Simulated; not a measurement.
A calculation on 1T (CdI2-type) HfSe2 returned lattice constant a 3.770 Å, lattice parameter c 6.838 Å, formation enthalpy -1.538 eV/atom.

For reference: lattice constant a 3.748 Å (measured, temperature not stated, no zero-point or thermal correction; as tabulated in Björkman (2014), arXiv:1406.2436); lattice parameter c 6.153 Å (measured, temperature not stated, zero-point anharmonic expansion removed (computed with revB86b-DF2); no thermal correction; as tabulated in Björkman (2014), arXiv:1406.2436).

**Question.** Which level of theory produced these numbers?
(A) HSE06
(B) PBE-D3(BJ)
(C) LDA
(D) PBE

**Answer.** A, HSE06

The others give: PBE-D3(BJ) 3.717 Å, 6.088 Å, -1.328 eV/atom; LDA 3.666 Å, 5.994 Å, -1.322 eV/atom; PBE 3.773 Å, 7.023 Å, -1.341 eV/atom.

Unless a cell is named, each level is at its own relaxed cell (HSE06 28.06, LDA 23.26, PBE 28.86, PBE-D3(BJ) 24.29 Å³/atom).

Caveats: LDA has no dispersion term either, though it tends to give short spacings of layers, chains or molecules (LDA); an element that serves as reference has a cell well above its measured volume (PBE); for a layered or molecular solid the relaxed cell lies over 5 % above the published volume, where the minimum can be shallow (PBE, HSE06); the cell comes from a level without a dispersion term, which matters for the spacing of layers, chains or molecules (PBE, HSE06). The program's density-functional and Hartree–Fock values are scalar-relativistic unless marked +SOC, with PAW data made under PBE.
